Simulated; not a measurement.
# Property card for LaSe

LaSe:
```yaml
crystal:
  lattice:
    - [0.00000, 3.05283, 3.05283]
    - [3.05283, 0.00000, 3.05283]
    - [3.05283, 3.05283, 0.00000]
  atoms:
    - { symbol: La, position: [0.00000, 0.00000, 0.00000] }
    - { symbol: Se, position: [0.50000, 0.50000, 0.50000] }
```

Space group Fm-3m (No. 225), rock salt; conventional cell a = b = c = 6.106 Å, α = β = γ = 90.00°.

Method: the unnamed program at the PBE level (PAW). The cell and atoms are relaxed at this level. Other levels are named where they apply.

Cell and energy:

- Volume per atom: 28.45 Å³
- Density: 6.36 g/cm³
- Formation energy from the elements (no fitted shifts): -1.99 eV/atom

Electronic structure:

Electronic character: metallic (no gap)
Density of states at the Fermi level: 0.74 states/eV per atom (mean over ±0.08 eV)

Measured values beside these (the calculation is for a static lattice, so differences also hold thermal and zero-point effects unless the basis says static lattice):

| quantity | measured | PBE | basis and source |
|---|---|---|---|
| ΔH_f (eV/atom) | -2.10 | -1.99 | room temperature; 298 K; as given in Amanda Wang, Ryan Kingsbury, Matthew McDermott et al., Scientific Reports (2021), doi:10.1038/s41598-021-94550-5 |

The workflow started from a Materials Project entry (that database holds measured and hypothetical structures alike); the Crystallography Open Database files this formula in space group No. 225, but the cells were not matched. Its standing as an ambient phase is unchecked. The cell was relaxed with PBE under the symmetry of its start; its stability against distortions is not shown here. With an odd number of electrons in the cell and no spin polarisation, the count alone makes it a metal. The references are the lowest solids computed at this level, not always the standard phases. Spin–orbit coupling is left out wherever it is not named.

Potentials: the later of the program's two PAW sets.
